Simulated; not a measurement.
## Property card for K

K:
```cif
data_K
_chemical_formula_sum 'K1'
_space_group_name_H-M_alt 'P 1'
_space_group_IT_number 1
_cell_length_a 4.46946
_cell_length_b 4.46946
_cell_length_c 4.46946
_cell_angle_alpha 109.471
_cell_angle_beta 109.471
_cell_angle_gamma 109.471
loop_
_space_group_symop_operation_xyz
  'x, y, z'
loop_
_atom_site_label
_atom_site_type_symbol
_atom_site_fract_x
_atom_site_fract_y
_atom_site_fract_z
_atom_site_occupancy
K1 K 0.00000 0.00000 0.00000 1
```

Space group Im-3m (No. 229), bcc (W type); conventional cell a = 5.1609 Å, b = 5.1609 Å, c = 5.1609 Å, α = 90.00°, β = 90.00°, γ = 90.00°.

Method: the unnamed program at the PBE+D3(BJ) level (PAW). Structure relaxed to zero pressure with the same functional. Other levels are named where they apply.

**Cell and energy**

```json
{
 "volume_per_atom": "68.73 Å³",
 "density": "0.94 g/cm³"
}
```

**Electronic structure**

```json
{
  "electronic_character": "metallic (no gap)",
  "Density of states at the Fermi level": "0.76 states/eV per atom (mean over ±0.08 eV)"
}
```

Measured values beside these (the calculation is for a static lattice, so differences also hold thermal and zero-point effects unless the basis says static lattice):

| quantity | measured | PBE+D3(BJ) | basis and source |
|---|---|---|---|
| a (Å) | 5.212 | 5.161 | static lattice; 0 K; as given in Gábor I. Csonka, John P. Perdew, Adrienn Ruzsinszky et al., Physical Review B (2009), arXiv:0903.4037 |

The cell was relaxed with PBE+D3(BJ) under the symmetry of its start. The pairwise dispersion correction was not fitted to metals.

Potentials: the earlier of the program's two PAW sets.
